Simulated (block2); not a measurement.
# AlH (SMILES [AlH]) at DMRG/6-31G(d,p) (spherical functions), part 2 of 2

block2 0.5.4. The steps go on from the part before.

### 3 The distorted shape: a single-point energy at DMRG/6-31G(d,p) (spherical functions)

File make_fcidump.py:

```python
import numpy as np
from pyscf import ao2mo, cc, dft, gto, lo, mcscf, mp, scf
from pyscf.tools import fcidump

geom = "mol.xyz"
mol = gto.M(
    atom=geom,
    basis="6-31g**",
    verbose=4,
    max_memory=2000,
)
print("nao = %d" % (mol.nao))
mf = scf.RHF(mol)
mf.conv_tol = 1e-10
mf.max_cycle = 200
mf.kernel()
if not mf.converged:
    mf = mf.newton().run(mf.mo_coeff, mf.mo_occ)
print(f"reference energy = {mf.e_tot:.10f}")
# MP2, CCSD and CCSD(T) with the same frozen core
ref = mf
pt = mp.MP2(ref, frozen=5).run()
mycc = cc.CCSD(ref, frozen=5)
mycc.max_cycle = 150
mycc.kernel()
print("MP2 total energy = %.10f" % (pt.e_tot))
if mycc.converged:
    print("CCSD total energy = %.10f" % (mycc.e_tot))
    print("E(CCSD(T)) = %.10f" % (mycc.e_tot + mycc.ccsd_t()))
    print("T1 = %.4f" % (mycc.get_t1_diagnostic()))
# a few density functionals on the same geometry and basis
ks = dft.RKS(mol, xc="m062x").set(conv_tol=1e-9, verbose=3).run()
if ks.converged:
    print("E(M06-2X) = %.8f" % (ks.e_tot))
ks = dft.RKS(mol, xc="pbe").set(conv_tol=1e-9, verbose=3).run()
if ks.converged:
    print(f"E(PBE) = {ks.e_tot:.8f}")
ks = dft.RKS(mol, xc="pbe0").set(conv_tol=1e-9, verbose=3).run()
if ks.converged:
    print(f"E(PBE0) = {ks.e_tot:.8f}")
ks = dft.RKS(mol, xc="camb3lyp").set(conv_tol=1e-9, verbose=3).run()
if ks.converged:
    print(f"E(CAM-B3LYP) = {ks.e_tot:.8f}")
# split localisation
mo = mf.mo_coeff.copy()
for a, b in ((5, 7), (7, 23)):
    if b - a > 1:
        mo[:, a:b] = lo.PM(mol, mo[:, a:b]).kernel()
mf.mo_coeff = mo
# write the integrals of the correlated orbitals
cas = mcscf.CASCI(mf, 18, 4)
h1, ecore = cas.get_h1eff()
fcidump.from_integrals("FCIDUMP", h1, cas.get_h2eff(), 18, 4, nuc=ecore, ms=0)
# FCI check
ci = mcscf.CASCI(mf, 18, (2, 2))
ci.fix_spin_(ss=0)
ci.fcisolver.conv_tol = 1e-10
ci.fcisolver.max_cycle = 200
ci.kernel()
print(f"E(FCI) = {ci.e_tot:.10f}")
```

File input.conf:

```
sym c1
orbitals FCIDUMP
nelec 4
spin 0
irrep 1
schedule
0 50 1E-08 1E-03
3 100 1E-08 1E-04
7 150 1E-08 1E-04
9 200 1E-08 1E-05
13 200 1E-09 0.0
end
maxiter 19
sweep_tol 1E-07
noreorder
mem 2g
num_thrds 1
prefix ./tmp
outputlevel 2
onepdm
```

The run is started by

```console
$ python make_fcidump.py && block2main input.conf
```

Output:

```text
$ python make_fcidump.py

[INPUT] verbose = 4
[INPUT] num. atoms = 2
[INPUT] num. electrons = 14
[INPUT] charge = 0
[INPUT] spin (= nelec alpha-beta = 2S) = 0
[INPUT] symmetry False subgroup None
[INPUT] Mole.unit = angstrom
[INPUT] Symbol           X                Y                Z      unit          X                Y                Z       unit  Magmom
[INPUT]  1 Al     0.000000000000   0.000000000000  -0.857990000000 AA    0.000000000000   0.000000000000  -1.621366117616 Bohr   0.0
[INPUT]  2 H      0.000000000000   0.000000000000   1.639110000000 AA    0.000000000000   0.000000000000   3.097468988036 Bohr   0.0

nuclear repulsion = 2.75491720073685
number of shells = 11
number of NR pGTOs = 58
number of NR cGTOs = 23
basis = 6-31g**
ecp = {}
CPU time:         0.62
nao = 23

******** <class 'pyscf.scf.hf.RHF'> ********
method = RHF
initial guess = minao
damping factor = 0
level_shift factor = 0
DIIS = <class 'pyscf.scf.diis.CDIIS'>
diis_start_cycle = 1
diis_space = 8
diis_damp = 0
SCF conv_tol = 1e-10
SCF conv_tol_grad = None
SCF max_cycles = 200
direct_scf = True
direct_scf_tol = 1e-13
chkfile to save SCF result = tmp9evg153x
max_memory 2000 MB (current use 107 MB)
Set gradient conv threshold to 1e-05
Initial guess from minao.
init E= -242.079542723844
  HOMO = -0.185588455070206  LUMO = 0.00934295985273333  gap/eV = 5.30435
cycle= 1 E= -242.344464762052  delta_E= -0.265  |g|= 0.19  |ddm|= 0.846
  HOMO = -0.230422651998443  LUMO = -0.0101391053759894  gap/eV = 5.99422
cycle= 2 E= -242.378492079241  delta_E= -0.034  |g|= 0.034  |ddm|= 0.512
  HOMO = -0.273568832423507  LUMO = 0.0118264411367192  gap/eV = 7.76600
cycle= 3 E= -242.379326776084  delta_E= -0.000835  |g|= 0.0106  |ddm|= 0.0683
  HOMO = -0.277024169122094  LUMO = 0.0127797026648822  gap/eV = 7.88597
cycle= 4 E= -242.379457548293  delta_E= -0.000131  |g|= 0.00118  |ddm|= 0.0377
  HOMO = -0.277055620553076  LUMO = 0.0125263462086911  gap/eV = 7.87993
cycle= 5 E= -242.379459354463  delta_E= -1.81e-06  |g|= 0.000166  |ddm|= 0.00601
  HOMO = -0.277090008407826  LUMO = 0.0124992430861802  gap/eV = 7.88012
cycle= 6 E= -242.379459392935  delta_E= -3.85e-08  |g|= 2.69e-05  |ddm|= 0.0012
  HOMO = -0.277077539434253  LUMO = 0.0125060565804606  gap/eV = 7.87997
cycle= 7 E= -242.379459393946  delta_E= -1.01e-09  |g|= 4.15e-06  |ddm|= 0.000189
  HOMO = -0.277079845089298  LUMO = 0.012506580838578  gap/eV = 7.88005
cycle= 8 E= -242.379459393966  delta_E= -2.02e-11  |g|= 5.81e-07  |ddm|= 2.38e-05
  HOMO = -0.277079989901367  LUMO = 0.0125065426909875  gap/eV = 7.88005
Extra cycle  E= -242.379459393967  delta_E= -6.25e-13  |g|= 1.99e-07  |ddm|= 2.07e-06
converged SCF energy = -242.379459393967
reference energy = -242.3794593940

******** <class 'pyscf.mp.mp2.RMP2'> ********
nocc = 2, nmo = 18
frozen orbitals 5
max_memory 2000 MB (current use 121 MB)
E(RMP2) = -242.428949725672  E_corr = -0.0494903317045541
E(SCS-RMP2) = -242.437327688543  E_corr = -0.057868294576063
E_corr(same-spin) = -0.00175396554161754
E_corr(oppo-spin) = -0.0477363661629365

******** <class 'pyscf.cc.ccsd.CCSD'> ********
CC2 = 0
CCSD nocc = 2, nmo = 18
frozen orbitals 5
max_cycle = 150
direct = 0
conv_tol = 1e-07
conv_tol_normt = 1e-05
diis_space = 6
diis_start_cycle = 0
diis_start_energy_diff = 1e+09
max_memory 2000 MB (current use 121 MB)
Init t2, MP2 energy = -242.428949725976  E_corr(MP2) -0.0494903320092519
Init E_corr(CCSD) = -0.0494903320092818
cycle = 1  E_corr(CCSD) = -0.0628848054092223  dE = -0.0133944734  norm(t1,t2) = 0.0677679
cycle = 2  E_corr(CCSD) = -0.0685291418057669  dE = -0.0056443364  norm(t1,t2) = 0.0371283
cycle = 3  E_corr(CCSD) = -0.0746043623199083  dE = -0.00607522051  norm(t1,t2) = 0.0217284
cycle = 4  E_corr(CCSD) = -0.0745703512549097  dE = 3.4011065e-05  norm(t1,t2) = 0.00390966
cycle = 5  E_corr(CCSD) = -0.0745370777536213  dE = 3.32735013e-05  norm(t1,t2) = 0.00132951
cycle = 6  E_corr(CCSD) = -0.0745635117456506  dE = -2.6433992e-05  norm(t1,t2) = 0.000462923
cycle = 7  E_corr(CCSD) = -0.0745493608236769  dE = 1.4150922e-05  norm(t1,t2) = 0.000110024
cycle = 8  E_corr(CCSD) = -0.0745537459598191  dE = -4.38513614e-06  norm(t1,t2) = 3.18001e-05
cycle = 9  E_corr(CCSD) = -0.0745537945988346  dE = -4.86390154e-08  norm(t1,t2) = 9.21189e-06
CCSD converged
E(CCSD) = -242.4540131885659  E_corr = -0.07455379459883456
MP2 total energy = -242.4289497257
CCSD total energy = -242.4540131886
CCSD(T) correction = -0.00161594262528433
E(CCSD(T)) = -242.4556291312
T1 = 0.0345
radial grids:
    Treutler-Ahlrichs [JCP 102, 346 (1995); DOI:10.1063/1.469408] (M4) radial grids

becke partition: Becke, JCP 88, 2547 (1988); DOI:10.1063/1.454033
pruning grids: <function nwchem_prune at 0xf8d7f0500180>
grids dens level: 3
symmetrized grids: False
atomic radii adjust function: <function treutler_atomic_radii_adjust at 0xf8d7f0500680>
tot grids = 28992
converged SCF energy = -242.88007004467
E(M06-2X) = -242.88007004
radial grids:
    Treutler-Ahlrichs [JCP 102, 346 (1995); DOI:10.1063/1.469408] (M4) radial grids

becke partition: Becke, JCP 88, 2547 (1988); DOI:10.1063/1.454033
pruning grids: <function nwchem_prune at 0xf8d7f0500180>
grids dens level: 3
symmetrized grids: False
atomic radii adjust function: <function treutler_atomic_radii_adjust at 0xf8d7f0500680>
tot grids = 28992
converged SCF energy = -242.769177543825
E(PBE) = -242.76917754
radial grids:
    Treutler-Ahlrichs [JCP 102, 346 (1995); DOI:10.1063/1.469408] (M4) radial grids

[... 76 lines left out ...]
sorting_mo_energy = False
[... 96 lines left out ...]
 --> Site =    5-   6 .. Mmps =   50 Ndav =   8 E =   -242.4401594609 Error = 4.84e-06 FLOPS = 2.23e+09 Tdav = 0.02 T = 0.03
[... 7 lines left out ...]
 --> Site =   13-  14 .. Mmps =   50 Ndav =   2 E =   -242.4550287550 Error = 2.08e-10 FLOPS = 9.68e+08 Tdav = 0.00 T = 0.01
[... 16 lines left out ...]
 <-- Site =   12-  13 .. Mmps =   50 Ndav =   2 E =   -242.4550287583 Error = 2.45e-12 FLOPS = 1.24e+09 Tdav = 0.00 T = 0.01
[... 7 lines left out ...]
 <-- Site =    4-   5 .. Mmps =   50 Ndav =   8 E =   -242.4559937309 Error = 2.22e-06 FLOPS = 2.50e+09 Tdav = 0.02 T = 0.04
[... 16 lines left out ...]
 --> Site =    3-   4 .. Mmps =   50 Ndav =   3 E =   -242.4560488760 Error = 8.23e-07 FLOPS = 1.98e+09 Tdav = 0.00 T = 0.01
[... 7 lines left out ...]
 --> Site =   11-  12 .. Mmps =   50 Ndav =   4 E =   -242.4560481484 Error = 1.02e-07 FLOPS = 1.77e+09 Tdav = 0.01 T = 0.02
[... 16 lines left out ...]
 <-- Site =   14-  15 .. Mmps =   21 Ndav =   1 E =   -242.4560493815 Error = 0.00e+00 FLOPS = 6.51e+08 Tdav = 0.00 T = 0.01
[... 7 lines left out ...]
 <-- Site =    6-   7 .. Mmps =  100 Ndav =   4 E =   -242.4560520514 Error = 6.57e-10 FLOPS = 2.41e+09 Tdav = 0.02 T = 0.07
[... 16 lines left out ...]
 --> Site =    1-   2 .. Mmps =   10 Ndav =   1 E =   -242.4561076195 Error = 0.00e+00 FLOPS = 9.43e+08 Tdav = 0.00 T = 0.01
[... 7 lines left out ...]
 --> Site =    9-  10 .. Mmps =  100 Ndav =   4 E =   -242.4561793523 Error = 3.17e-08 FLOPS = 3.01e+09 Tdav = 0.06 T = 0.14
[... 16 lines left out ...]
 <-- Site =   16-  17 .. Mmps =    3 Ndav =   1 E =   -242.4561917420 Error = 0.00e+00 FLOPS = 5.00e+08 Tdav = 0.00 T = 0.00
[... 7 lines left out ...]
 <-- Site =    8-   9 .. Mmps =  100 Ndav =   3 E =   -242.4561918237 Error = 1.29e-09 FLOPS = 3.09e+09 Tdav = 0.07 T = 0.16
[... 7 lines left out ...]
 <-- Site =    0-   1 .. Mmps =   12 Ndav =   1 E =   -242.4561922552 Error = 5.91e-17 FLOPS = 5.38e+08 Tdav = 0.00 T = 0.01
[... 16 lines left out ...]
 --> Site =    7-   8 .. Mmps =  100 Ndav =   2 E =   -242.4561921282 Error = 9.21e-08 FLOPS = 3.11e+09 Tdav = 0.04 T = 0.09
[... 7 lines left out ...]
 --> Site =   15-  16 .. Mmps =   53 Ndav =   1 E =   -242.4561920251 Error = 1.43e-14 FLOPS = 1.05e+09 Tdav = 0.00 T = 0.01
[... 16 lines left out ...]
 <-- Site =   10-  11 .. Mmps =  150 Ndav =   2 E =   -242.4561920335 Error = 3.81e-13 FLOPS = 2.87e+09 Tdav = 0.02 T = 0.08
[... 7 lines left out ...]
 <-- Site =    2-   3 .. Mmps =  116 Ndav =   1 E =   -242.4561923661 Error = 4.37e-16 FLOPS = 1.54e+09 Tdav = 0.00 T = 0.04
[... 16 lines left out ...]
 --> Site =    5-   6 .. Mmps =  150 Ndav =   1 E =   -242.4561923661 Error = 5.42e-12 FLOPS = 2.78e+09 Tdav = 0.02 T = 0.07
[... 7 lines left out ...]
 --> Site =   13-  14 .. Mmps =  147 Ndav =   1 E =   -242.4561924283 Error = 2.61e-14 FLOPS = 1.98e+09 Tdav = 0.00 T = 0.05
[... 16 lines left out ...]
 <-- Site =   12-  13 .. Mmps =   80 Ndav =   1 E =   -242.4561924283 Error = 2.85e-14 FLOPS = 2.45e+09 Tdav = 0.01 T = 0.03
[... 7 lines left out ...]
 <-- Site =    4-   5 .. Mmps =  200 Ndav =   1 E =   -242.4561924351 Error = 2.63e-12 FLOPS = 2.39e+09 Tdav = 0.01 T = 0.14
[... 16 lines left out ...]
 --> Site =    3-   4 .. Mmps =   61 Ndav =   1 E =   -242.4561924351 Error = 0.00e+00 FLOPS = 2.02e+09 Tdav = 0.01 T = 0.03
[... 7 lines left out ...]
 --> Site =   11-  12 .. Mmps =  200 Ndav =   1 E =   -242.4561924351 Error = 5.35e-13 FLOPS = 2.62e+09 Tdav = 0.02 T = 0.16
[... 16 lines left out ...]
 <-- Site =   14-  15 .. Mmps =   23 Ndav =   1 E =   -242.4561924351 Error = 4.17e-15 FLOPS = 1.50e+09 Tdav = 0.00 T = 0.02
[... 7 lines left out ...]
 <-- Site =    6-   7 .. Mmps =  200 Ndav =   1 E =   -242.4561924351 Error = 5.35e-12 FLOPS = 3.08e+09 Tdav = 0.04 T = 0.23
[... 16 lines left out ...]
 --> Site =    1-   2 .. Mmps =   10 Ndav =   1 E =   -242.4561924351 Error = 0.00e+00 FLOPS = 1.02e+09 Tdav = 0.00 T = 0.01
[... 7 lines left out ...]
 --> Site =    9-  10 .. Mmps =  200 Ndav =   1 E =   -242.4561924351 Error = 2.63e-11 FLOPS = 3.06e+09 Tdav = 0.04 T = 0.32
[... 16 lines left out ...]
 <-- Site =   16-  17 .. Mmps =    3 Ndav =   1 E =   -242.4561924351 Error = 0.00e+00 FLOPS = 4.59e+08 Tdav = 0.00 T = 0.00
[... 7 lines left out ...]
 <-- Site =    8-   9 .. Mmps =   82 Ndav =   2 E =   -242.4561924357 Error = 3.21e-14 FLOPS = 3.44e+09 Tdav = 0.07 T = 0.15
[... 2 lines left out ...]
 <-- Site =    5-   6 .. Mmps =   56 Ndav =   1 E =   -242.4561924357 Error = 3.71e-19 FLOPS = 2.73e+09 Tdav = 0.01 T = 0.03
 <-- Site =    4-   5 .. Mmps =   45 Ndav =   1 E =   -242.4561924357 Error = 1.11e-18 FLOPS = 2.32e+09 Tdav = 0.00 T = 0.02
 <-- Site =    3-   4 .. Mmps =   36 Ndav =   1 E =   -242.4561924357 Error = 1.51e-18 FLOPS = 1.65e+09 Tdav = 0.00 T = 0.01
 <-- Site =    2-   3 .. Mmps =   22 Ndav =   1 E =   -242.4561924357 Error = 1.33e-17 FLOPS = 9.67e+08 Tdav = 0.00 T = 0.01
 <-- Site =    1-   2 .. Mmps =   10 Ndav =   1 E =   -242.4561924357 Error = 1.24e-17 FLOPS = 2.72e+08 Tdav = 0.00 T = 0.01
 <-- Site =    0-   1 .. Mmps =    3 Ndav =   1 E =   -242.4561924357 Error = 1.02e-17 FLOPS = 2.98e+07 Tdav = 0.00 T = 0.00
[... 8 lines left out ...]
Final canonical form =  CRRRRRRRRRRRRRRRRR 0
DMRG Energy = -242.456192435738018
npdm string = ['(C+D)0']

Build NPDM MPO | Nsites =    18 | Nmaxops =  2 | SymbolFree = T | Cutoff = 0.00e+00
 Site =     0 /    18 .. L =        4 R =        1 M =            0 Tmid = 0.000 T = 0.000
 Site =     1 /    18 .. L =        4 R =       35 M =           35 Tmid = 0.000 T = 0.000
 Site =     2 /    18 .. L =        4 R =       33 M =           33 Tmid = 0.000 T = 0.000
 Site =     3 /    18 .. L =        4 R =       31 M =           31 Tmid = 0.000 T = 0.000
 Site =     4 /    18 .. L =        4 R =       29 M =           29 Tmid = 0.000 T = 0.000
 Site =     5 /    18 .. L =        4 R =       27 M =           27 Tmid = 0.000 T = 0.000
 Site =     6 /    18 .. L =        4 R =       25 M =           25 Tmid = 0.000 T = 0.000
 Site =     7 /    18 .. L =        4 R =       23 M =           23 Tmid = 0.000 T = 0.000
 Site =     8 /    18 .. L =        4 R =       21 M =           21 Tmid = 0.000 T = 0.000
 Site =     9 /    18 .. L =        4 R =       19 M =           19 Tmid = 0.000 T = 0.000
 Site =    10 /    18 .. L =        4 R =       17 M =           17 Tmid = 0.000 T = 0.000
 Site =    11 /    18 .. L =        4 R =       15 M =           15 Tmid = 0.000 T = 0.000
 Site =    12 /    18 .. L =        4 R =       13 M =           13 Tmid = 0.000 T = 0.000
 Site =    13 /    18 .. L =        4 R =       11 M =           11 Tmid = 0.000 T = 0.000
 Site =    14 /    18 .. L =        4 R =        9 M =            9 Tmid = 0.000 T = 0.000
 Site =    15 /    18 .. L =        4 R =        7 M =            7 Tmid = 0.000 T = 0.000
 Site =    16 /    18 .. L =        4 R =        5 M =            5 Tmid = 0.000 T = 0.000
 Site =    17 /    18 .. L =        1 R =        4 M =            4 Tmid = 0.000 T = 0.000
Ttotal =      0.001

Environment initialization | Nsites =    18 | Center =     0
 INIT-R <-- Site =   15 ..  Bmem =    80 B Rmem =    80 B T = 0.00
 INIT-R <-- Site =   14 ..  Bmem =    80 B Rmem =   800 B T = 0.00
 INIT-R <-- Site =   13 ..  Bmem =   800 B Rmem = 4.38 KB T = 0.00
 INIT-R <-- Site =   12 ..  Bmem = 4.38 KB Rmem = 19.3 KB T = 0.00
 INIT-R <-- Site =   11 ..  Bmem = 19.3 KB Rmem = 40.6 KB T = 0.00
 INIT-R <-- Site =   10 ..  Bmem = 40.6 KB Rmem = 69.1 KB T = 0.00
 INIT-R <-- Site =    9 ..  Bmem = 69.1 KB Rmem =  109 KB T = 0.00
 INIT-R <-- Site =    8 ..  Bmem =  109 KB Rmem =  161 KB T = 0.00
 INIT-R <-- Site =    7 ..  Bmem =  161 KB Rmem =  176 KB T = 0.00
 INIT-R <-- Site =    6 ..  Bmem =  176 KB Rmem =  200 KB T = 0.00
 INIT-R <-- Site =    5 ..  Bmem =  200 KB Rmem =  166 KB T = 0.00
 INIT-R <-- Site =    4 ..  Bmem =  166 KB Rmem =  132 KB T = 0.00
 INIT-R <-- Site =    3 ..  Bmem =  132 KB Rmem = 99.1 KB T = 0.00
 INIT-R <-- Site =    2 ..  Bmem = 99.1 KB Rmem = 69.7 KB T = 0.00
 INIT-R <-- Site =    1 ..  Bmem = 69.7 KB Rmem = 26.7 KB T = 0.00
 INIT-R <-- Site =    0 ..  Bmem = 26.7 KB Rmem = 5.16 KB T = 0.00
Time init sweep =        0.025 | MaxBmem =  176 KB | MaxRmem =  200 KB
 | Tread = 0.000 | Twrite = 0.005 | Tfpread = 0.000 | Tfpwrite = 0.002 | data = 1.25 MB | cpsd = 928 KB | Tasync = 0.000

Expectation | Direction =  forward | BRA bond dimension =  200 | KET bond dimension =  200
 --> Site =    0-   1 .. Nterms =           35 Error =  0.000000000000/ 0.000000000000 FLOPS = 1.24e+07 Tmult = 0.00 T = 0.00
 --> Site =    1-   2 .. Nterms =           33 Error =  0.000000000000/ 0.000000000000 FLOPS = 1.45e+08 Tmult = 0.00 T = 0.00
 --> Site =    2-   3 .. Nterms =           31 Error =  0.000000000000/ 0.000000000000 FLOPS = 3.62e+08 Tmult = 0.00 T = 0.00
 --> Site =    3-   4 .. Nterms =           29 Error =  0.000000000000/ 0.000000000000 FLOPS = 5.45e+08 Tmult = 0.00 T = 0.00
 --> Site =    4-   5 .. Nterms =           27 Error =  0.000000000000/ 0.000000000000 FLOPS = 9.32e+08 Tmult = 0.00 T = 0.00
 --> Site =    5-   6 .. Nterms =           25 Error =  0.000000000000/ 0.000000000000 FLOPS = 1.09e+09 Tmult = 0.00 T = 0.00
 --> Site =    6-   7 .. Nterms =           23 Error =  0.000000000000/ 0.000000000000 FLOPS = 1.70e+09 Tmult = 0.00 T = 0.01
 --> Site =    7-   8 .. Nterms =           21 Error =  0.000000000000/ 0.000000000000 FLOPS = 2.03e+09 Tmult = 0.00 T = 0.01
 --> Site =    8-   9 .. Nterms =           19 Error =  0.000000000000/ 0.000000000000 FLOPS = 1.99e+09 Tmult = 0.00 T = 0.01
 --> Site =    9-  10 .. Nterms =           17 Error =  0.000000000000/ 0.000000000000 FLOPS = 1.75e+09 Tmult = 0.00 T = 0.01
 --> Site =   10-  11 .. Nterms =           15 Error =  0.000000000000/ 0.000000000000 FLOPS = 1.61e+09 Tmult = 0.00 T = 0.01
 --> Site =   11-  12 .. Nterms =           13 Error =  0.000000000000/ 0.000000000000 FLOPS = 1.26e+09 Tmult = 0.00 T = 0.01
 --> Site =   12-  13 .. Nterms =           11 Error =  0.000000000000/ 0.000000000000 FLOPS = 1.13e+09 Tmult = 0.00 T = 0.01
 --> Site =   13-  14 .. Nterms =            9 Error =  0.000000000000/ 0.000000000000 FLOPS = 7.39e+08 Tmult = 0.00 T = 0.01
 --> Site =   14-  15 .. Nterms =            7 Error =  0.000000000000/ 0.000000000000 FLOPS = 4.04e+08 Tmult = 0.00 T = 0.01
 --> Site =   15-  16 .. Nterms =            5 Error =  0.000000000000/ 0.000000000000 FLOPS = 1.09e+08 Tmult = 0.00 T = 0.00
 --> Site =   16-  17 .. Nterms =            4 Error =  0.000000000000/ 0.000000000000 FLOPS = 3.72e+07 Tmult = 0.00 T = 0.00
Time elapsed =      0.099
Time sweep =        0.099 | 9.96 MFLOP/SWP
 | Dmem = 241 KB (16%) | Imem = 4.58 KB (92%) | Hmem = 2.37 MB | Wmem = 40.8 KB | MaxBmem = 146 KB | MaxRmem = 163 KB
 | Tread = 0.004 | Twrite = 0.005 | Tfpread = 0.003 | Tfpwrite = 0.002 | data = 1.07 MB | cpsd = 700 KB | Tasync = 0.000
 | Trot = 0.010 | Tctr = 0.000 | Tint = 0.000 | Tmid = 0.000 | Tdctr = 0.000 | Tdiag = 0.001 | Tinfo = 0.003
 | Teff = 0.017 | Texpt = 0.009 | Tblk = 0.074 | Tmve = 0.024

NPDM Sorting | Nsites =    18 | Nmaxops =  2 | DotSite = 2 | SymbolFree = T | Compressed = T | LowMem = F | Mem = 2.53 KB
 Site =     0 ..  T = 0.000
 Site =     1 ..  T = 0.000
 Site =     2 ..  T = 0.000
 Site =     3 ..  T = 0.000
 Site =     4 ..  T = 0.000
 Site =     5 ..  T = 0.000
 Site =     6 ..  T = 0.000
 Site =     7 ..  T = 0.000
 Site =     8 ..  T = 0.000
 Site =     9 ..  T = 0.000
 Site =    10 ..  T = 0.000
 Site =    11 ..  T = 0.000
 Site =    12 ..  T = 0.000
 Site =    13 ..  T = 0.000
 Site =    14 ..  T = 0.000
 Site =    15 ..  T = 0.000
 Site =    16 ..  T = 0.000
Ttotal =      0.001

DMRG OCC =   1.885 1.867 0.040 0.040 0.130 0.005 0.003 0.003 0.005 0.000 0.000 0.005 0.005 0.007 0.004 0.000 0.000 0.001
```

It took 21 s on 1 thread of Arm Neoverse V1, shared host; peak memory 0.23 GiB.

### 4 Outcome

The summary covers parts 1 to 2.

Level: DMRG/6-31G** (spherical functions), 5 core orbitals frozen.

```
                                                          quantity          value
                                 run 1, DMRG/6-31G**: total energy  -242.50686 Eh
               run 1, DMRG/6-31G**: T1 diagnostic of the CCSD step          0.016
                                     distorted shape: total energy  -242.45619 Eh
                   distorted shape: T1 diagnostic of the CCSD step          0.035
energy change with the Al1–H2 bond stretched from 1.665 to 2.497 Å       1.379 eV
```

In words: With the Al1–H2 bond stretched from 1.665 to 2.497 Å the energy rises by 1.38 eV (133 kJ/mol). The first shape isn't relaxed at this level, so the change isn't measured from a minimum. The T1 diagnostic (distorted shape) of 0.035 is above the customary mark for such species, so a single reference may not serve.
